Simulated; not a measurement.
Q: CoSi2 (fluorite or antifluorite type, Fm-3m) is relaxed with DFT-LDA with PAW potentials. What lattice parameters of the conventional cell result?

A: a = 5.274 Å.

Q: Is it a metal or does it have a gap at this level?

A: No gap at this level.

Measured, for comparison: a (Å) 5.365 [room temperature; as given in Ganesh Hegde, R. Chris Bowen, Applied Physics Letters (2014), arXiv:1405.1317] against 5.274. The calculation is for a static lattice.

The cell was relaxed with LDA under the symmetry of its start. No spin polarisation was allowed.

Potentials: the earlier of the program's two PAW sets. The files were generated under PBE; for other functionals the program regenerates the frozen cores, and for LDA and PBEsol the local potential too.
